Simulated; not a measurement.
**Property card for ReB2**

ReB2:
```cif
data_B4Re2
_chemical_formula_sum 'Re2 B4'
_space_group_name_H-M_alt 'P63/mmc'
_space_group_IT_number 194
_space_group_name_Hall '-P 6c 2c'
_cell_length_a 2.90229
_cell_length_b 2.90229
_cell_length_c 7.46240
_cell_angle_alpha 90.000
_cell_angle_beta 90.000
_cell_angle_gamma 120.000
loop_
_atom_site_label
_atom_site_type_symbol
_atom_site_symmetry_multiplicity
_atom_site_Wyckoff_symbol
_atom_site_fract_x
_atom_site_fract_y
_atom_site_fract_z
_atom_site_occupancy
Re1 Re 2 c 0.33333 0.66667 0.25000 1
B1 B 4 f 0.66667 0.33333 0.04800 1
```

Space group P6_3/mmc (No. 194); conventional cell a = b = 2.9023 Å, c = 7.4624 Å, α = β = 90.00°, γ = 120.00°.

Method: the unnamed program at the r²SCAN level (PAW). Structure relaxed to zero pressure with the same functional. Other levels are named where they apply.

Cell and energy:

```json
{
  "volume_per_atom": "9.07 Å³",
  "density": "12.68 g/cm³",
  "Formation energy from the elements (no fitted shifts)": "-0.46 eV/atom"
}
```

Electronic structure:

```json
{
  "electronic_character": "metallic (no gap)",
  "Density of states at the Fermi level": "0.20 states/eV per atom (mean over ±0.08 eV)",
  "Gap with spin–orbit coupling": "none (metallic)"
}
```

Mechanics:

```json
{
  "Bulk modulus (Birch–Murnaghan fit)": "345 GPa",
  "Pressure derivative B′": "4.1"
}
```

Charges:

```json
{
 "bader_charges": "Re +0.55, B -0.27 e"
}
```

Measured values beside these (the calculation is for a static lattice, so differences also hold thermal and zero-point effects unless the basis says static lattice):

| quantity | measured | r²SCAN | basis and source |
|---|---|---|---|
| ΔH_f (eV/atom) | -0.22 | -0.46 | room temperature; 298 K; as given in Amanda Wang, Ryan Kingsbury, Matthew McDermott et al., Scientific Reports (2021), doi:10.1038/s41598-021-94550-5 |

The workflow started from an entry of the Crystallography Open Database (COD). Whether it is the stable phase at ambient conditions was not checked. Symmetry was held in the r²SCAN relaxation; whether a distortion lowers the energy is not shown. The run is not spin-polarised. The references are the lowest solids computed at this level, not always the standard phases. Spin–orbit coupling is left out wherever it is not named.

Potentials: the later of the program's two PAW sets.
